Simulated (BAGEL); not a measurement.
# CS (carbon monosulfide) at HF/6-31G(d) (density fitting with qzvpp-jkfit, spherical functions)

Aim: the vertical singlet–triplet gap of CS (carbon monosulfide) at HF/6-31G* (density fitting with qzvpp-jkfit, spherical functions), from 2 runs. 

The calculation is run with BAGEL 1.2.2.

3 further runs of the same task are left out: 1 that didn't finish, 2 set aside as unsound or not needed.

**Experimental background.**

From NIST CCCBDB, for the gas: dipole moment 1.98 D.

The results are compared with them further down.

## 1. The structure to begin with

CS: 2 atoms, total charge 0, spin state singlet. SMILES: `[C-]#[S+]`. The bond length is the measured one.

Bond lengths: C1–S2 1.535 Å.

## 2. A single-point energy at HF/6-31G(d) (density fitting with qzvpp-jkfit, spherical functions)

File input.json:

```json
{ "bagel": [

{
  "title": "molecule",
  "basis": "6-31gs.json",
  "df_basis": "qzvpp-jkfit",
  "angstrom": "true",
  "geometry": [
    { "atom": "C", "xyz": [    0.000000,    0.000000,    0.000000 ] },
    { "atom": "S", "xyz": [    0.000000,    0.000000,    1.534941 ] }
  ]
},
{
  "title": "hf"
},
{
  "title": "print",
  "file": "orbitals.molden",
  "orbitals": "true"
}

]}
```

The basis set 6-31G* is read from a file made from the Basis Set Exchange's data (not shown).

On the command line:

```sh
$ BAGEL_NUM_THREADS=1 BAGEL input.json > input.out
```

Standard output:

```text
* using 1 threads per process

  ===============================================================
  ===============================================================

  *** Geometry ***

  { "atom" : "C", "xyz" : [      0.000000,      0.000000,      0.000000 ] },
  { "atom" : "S", "xyz" : [      0.000000,      0.000000,      2.900618 ] },

  Number of auxiliary basis functions:      203

  Since a DF basis is specified, we compute 2- and 3-index integrals:
    o Being stored without compression. Storage requirement is 0.002 GB

  Number of basis functions:       32
  Number of electrons      :       22

    * METHOD: MOLECULE                             0.03

  *** RHF ***

  === Nuclear Repulsion ===
    33.0963940792

      * DIIS with orbital gradients will be used.

  === RHF iteration (6-31gs.json) ===
      0       -435.28746598          0.00807931           0.00
      1       -435.29960507          0.00335789           0.00
      2       -435.30153333          0.00225457           0.00
      3       -435.30233945          0.00051582           0.00
      4       -435.30242885          0.00015367           0.00
      5       -435.30243606          0.00003216           0.00
      6       -435.30243630          0.00000535           0.00
      7       -435.30243631          0.00000106           0.00
      8       -435.30243631          0.00000016           0.00
      9       -435.30243631          0.00000007           0.00
     10       -435.30243631          0.00000001           0.00
    * SCF iteration converged.

    * Permanent dipole moment:
           (   -0.000000,    -0.000000,    -0.495970) a.u.

    * METHOD: HF                                   0.05

    * METHOD: PRINT                                0.00

  ===============================================================
```

Wall time 0.24 s (1 thread of Arm Neoverse V2, shared host).

## 3. The triplet at the same level

File calc.json:

```json
{ "bagel": [

{
  "title": "molecule",
  "basis": "6-31gs.json",
  "df_basis": "qzvpp-jkfit",
  "angstrom": true,
  "geometry": [
    { "atom": "C", "xyz": [       0.000000,       0.000000,       0.000000 ] },
    { "atom": "S", "xyz": [       0.000000,       0.000000,       1.534941 ] }
  ]
},

{
  "title": "uhf",
  "nopen": 2
},

{
  "title": "print",
  "file": "orbitals.molden",
  "orbitals": true
}

]}
```

The basis set 6-31G* is read from a file made from the Basis Set Exchange's data (not shown).

On the command line:

```sh
$ BAGEL_NUM_THREADS=1 BAGEL calc.json > calc.out
```

Standard output:

```text
* using 1 threads per process

  ===============================================================
  ===============================================================

  *** Geometry ***

  { "atom" : "C", "xyz" : [      0.000000,      0.000000,      0.000000 ] },
  { "atom" : "S", "xyz" : [      0.000000,      0.000000,      2.900618 ] },

  Number of auxiliary basis functions:      203

  Since a DF basis is specified, we compute 2- and 3-index integrals:
    o Being stored without compression. Storage requirement is 0.002 GB

  Number of basis functions:       32
  Number of electrons      :       22

    * METHOD: MOLECULE                             0.03

  *** Open-shell HF ***

  === Nuclear Repulsion ===
    33.0963940792

      * DIIS with orbital gradients will be used.

  === UHF iteration (6-31gs.json) ===
      0       -435.15762097          0.01650463           0.00
      1       -435.19082208          0.00977251           0.00
      2       -435.20119681          0.00642047           0.00
      3       -435.20565875          0.00465104           0.00
      4       -435.21059217          0.00174508           0.00
      5       -435.21269508          0.00117279           0.00
      6       -435.21502984          0.00077076           0.00
      7       -435.21812582          0.00060701           0.00
      8       -435.21896620          0.00048473           0.00
      9       -435.21955532          0.00015107           0.00
     10       -435.21954767          0.00007009           0.00
     11       -435.21956727          0.00001828           0.00
     12       -435.21956610          0.00002764           0.00
     13       -435.21956748          0.00000440           0.00
     14       -435.21956749          0.00000163           0.00
     15       -435.21956749          0.00000054           0.00
     16       -435.21956749          0.00000015           0.00
     17       -435.21956750          0.00000008           0.00
     18       -435.21956750          0.00000006           0.00
     19       -435.21956750          0.00000003           0.00
     20       -435.21956750          0.00000001           0.00
     21       -435.21956750          0.00000001           0.00
    * SCF iteration converged.

    * S^2 (UHF) is 2.3703

    * Permanent dipole moment:
           (    0.000000,     0.000000,     0.277774) a.u.

    * METHOD: UHF                                  0.12

    * METHOD: PRINT                                0.00

  ===============================================================
```

It took 0.3 s on 1 thread of Arm Neoverse V2, shared host.

## 4. Outcome

At HF/6-31G* (density fitting with qzvpp-jkfit, spherical functions):

| quantity | value |
| --- | --- |
| singlet: total energy | -435.30244 Eh |
| singlet: dipole moment | 1.26 D |
| singlet: HOMO energy | -12.53 eV |
| singlet: LUMO energy | 1.97 eV |
| singlet: HOMO–LUMO gap | 14.50 eV |
| triplet: total energy | -435.21957 Eh |
| triplet: dipole moment | 0.71 D |
| triplet: ⟨S²⟩ | 2.370 |
| vertical energy of the triplet above the singlet | 2.255 eV |

**Reading.** At this shape the triplet lies 2.25 eV (218 kJ/mol) above the singlet. At HF/6-31G*: The measured dipole moment is 1.98 D (NIST CCCBDB); the computed value is 0.72 D (36 %) too low. ⟨S²⟩ (triplet) is 2.37 where a pure triplet has 2.00: the reference is spin-contaminated.
